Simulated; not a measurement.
MgI$_{2}$ (CdI2 type, P-3m1), plane-wave PAW LDA, all energies at zero smearing, with the estimated change up to a 700 eV cutoff added, with one set of potentials and settings (totals compare only within such a set). Cell of 3 atoms (1 Mg, 2 I): -16616.542 eV.

```tsv
element	reference phase	E (eV/atom)
Mg	P6_3/mmc, 2 atoms in the cell	-1901.6031
I	Cmce, 4 atoms in the cell	-7355.8618
```

Formation energy per atom, worked out: (-16616.542 − 1×(-1901.6031) − 2×(-7355.8618))/3 = -1.072 eV/atom (-103 kJ per mol of atoms), at 0 K, without zero-point energy or fitted corrections.

Measured, for comparison: ΔH_f (eV/atom) -1.27 [room temperature; 298 K; as given in Amanda Wang, Ryan Kingsbury, Matthew McDermott et al., Scientific Reports (2021), doi:10.1038/s41598-021-94550-5] against -1.07. The calculation is for a static lattice.

The cell was relaxed with LDA under the symmetry of its start; phonons on a q-mesh show no instability. A crystal of weakly bound layers computed without a dispersion correction: the cell and the soft elastic constants depend strongly on that. The references are the lowest solids computed at this level, not always the standard phases. Scalar-relativistic: spin–orbit coupling is off unless named, which matters more the heavier the elements.

Potentials: the later of the program's two PAW sets.
